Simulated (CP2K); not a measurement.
# PH3 (phosphine), step by step

Wanted: a structure relaxation (PM6), then a short trajectory (PM6) of PH3 (phosphine). 

Program for the calculation: CP2K 2026.2.

**The experiment to reproduce.**

From NIST CCCBDB, for the gas: dipole moment 0.58 D.

The runs below are set against these values where they give the same quantity.

**1. The molecule**

The species is PH3 (4 atoms), meant as a singlet with charge 0. As SMILES, `P`. Geometry: relaxed at PBE0-D4/def2-TZVP. The run starts from this shape.

Bond lengths: P1–H2 1.420 Å, P1–H3 1.420 Å, P1–H4 1.420 Å. Angles: H2–P1–H3 93.1°, H2–P1–H4 93.1°, H3–P1–H4 93.1°.

**2. A geometry optimisation at PM6 (run 1)**

The input, molecule.pdb:

```
HETATM    1 P    MOL A   1       0.346  -0.326  -0.333  1.00  0.00           P
HETATM    2 H    MOL A   1       0.631  -0.034   1.027  1.00  0.00           H
HETATM    3 H    MOL A   1      -1.006  -0.663  -0.057  1.00  0.00           H
HETATM    4 H    MOL A   1       0.029   1.024  -0.637  1.00  0.00           H
END
```

The input, run.inp:

```
&GLOBAL
 PROJECT_NAME run
 RUN_TYPE GEO_OPT
 PRINT_LEVEL LOW
&END GLOBAL

&FORCE_EVAL
 METHOD Quickstep
 &DFT
  # Quickstep
  &QS
   METHOD PM6
   EPS_DEFAULT 1.0E-10
   &SE
    &COULOMB
     CUTOFF [angstrom] 50
     RC_RANGE [angstrom] 0
    &END COULOMB
    &EXCHANGE
     CUTOFF [angstrom] 50
     RC_RANGE [angstrom] 0
    &END EXCHANGE
   &END SE
  &END QS
  # no periodic images
  &POISSON
   PERIODIC NONE
   POISSON_SOLVER ANALYTIC
  &END POISSON
  &SCF
   SCF_GUESS ATOMIC
   EPS_SCF 1.0E-07
   MAX_SCF 100
   &DIAGONALIZATION
    ALGORITHM STANDARD
   &END DIAGONALIZATION
   &MIXING
    METHOD DIRECT_P_MIXING
    ALPHA 0.4
   &END MIXING
  &END SCF
  &PRINT
   &MOMENTS
    PERIODIC F
    REFERENCE COM
    MAX_MOMENT 1
   &END MOMENTS
   &MULLIKEN OFF
   &END MULLIKEN
   &HIRSHFELD OFF
   &END HIRSHFELD
  &END PRINT
 &END DFT
 # atoms, cell and kinds
 &SUBSYS
  # box in angstrom
  &CELL
   ABC 9.6 9.7 9.7
   PERIODIC NONE
  &END CELL
  &TOPOLOGY
   COORD_FILE_NAME molecule.pdb
   COORD_FILE_FORMAT PDB
   CONN_FILE_FORMAT OFF
   &CENTER_COORDINATES
   &END CENTER_COORDINATES
  &END TOPOLOGY
 &END SUBSYS
&END FORCE_EVAL

# ionic moves
&MOTION
 &GEO_OPT
  OPTIMIZER BFGS
  MAX_ITER 100
  MAX_FORCE 4.5E-04
  RMS_FORCE 3.0E-04
 &END GEO_OPT
 # extra output
 &PRINT
  &TRAJECTORY
   &EACH
    GEO_OPT 1
   &END EACH
  &END TRAJECTORY
  &FORCES ON
   &EACH
    GEO_OPT 1
   &END EACH
  &END FORCES
  &RESTART OFF
  &END RESTART
  &RESTART_HISTORY OFF
  &END RESTART_HISTORY
 &END PRINT
&END MOTION
```

The run is started by

```bash
OMP_NUM_THREADS=1 cp2k.psmp -i run.inp > run.out 2>&1
```

Log (excerpt; [...] marks lines left out):

```text
CP2K| version string:                                       CP2K version 2026.2
[...]
 GLOBAL| Method name                                                        CP2K
[...]
 GLOBAL| Run type                                                        GEO_OPT
[...]
                             - Atoms:                                          4
[...]
                             - Spherical basis functions:                     12
[...]
 Number of electrons:                                                          8
[...]
     1 P_Mix/Diag. 0.40E+00    0.0     0.88223832        -4.8012378055 -4.80E+00
[...]
  *** SCF run converged in    14 steps ***
[...]
 ENERGY| Total FORCE_EVAL ( QS ) energy [hartree]             -6.729987745325884
[...]
 OPT| Step number                                                              0
[...]
 OPT| Total energy [hartree]                                       -6.7299877453
[...]
 OPT| Step number                                                              3
[...]
 OPT| Total energy [hartree]                                       -6.7364436397
[...]
 OPT| Step number                                                              4
[...]
 OPT| Total energy [hartree]                                       -6.7364436852
[...]
 ***                    GEOMETRY OPTIMIZATION COMPLETED                      ***
[...]
     8 DIIS/Diag.  0.87E-07    0.0     0.00000009        -6.7364436852 -1.33E-12
  *** SCF run converged in     8 steps ***
  Core-core repulsion energy [eV]:                            144.33977943340921
  Core Hamiltonian energy [eV]:                              -286.06538793877513
  Two-electron integral energy [eV]:                          -83.16469288209888
  Electronic energy [eV]:                                    -327.64773437982461
  Total energy [eV]:                                         -183.30795494641535
  Atomic reference energy [eV]:                               183.46390123795041
  Heat of formation [kcal/mol]:                                 3.59620720007786
[...]
 SE_DIPOLE| Moment [Debye]          1.23098607      -1.16222052      -1.18449428
 SE_DIPOLE| Derivative [a.u.]       0.00000000       0.00000000       0.00000000
 ENERGY| Total FORCE_EVAL ( QS ) energy [hartree]             -6.736443685213358
[...]
```

Run time: 0.26 s. Hardware: 1 thread of Arm Neoverse V2, shared host.

Steps, from the record of the run:

| step | energy from the first frame kept (eV) | largest force (eV/Å) |
| --- | --- | --- |
| 1 | 0.0000 | 0.2068 |
| 2 | -0.0058 | 0.0306 |
| 3 | -0.0059 | 0.0078 |
| 4 | -0.0059 | 0.0019 |
| 5 | -0.0059 | 0.0019 |

After the run. Bond lengths: P1–H2 1.453 Å, P1–H3 1.453 Å, P1–H4 1.453 Å. Angles: H2–P1–H3 100.4°, H2–P1–H4 100.4°, H3–P1–H4 100.4°.

(Part 1 of 2 ends here.)
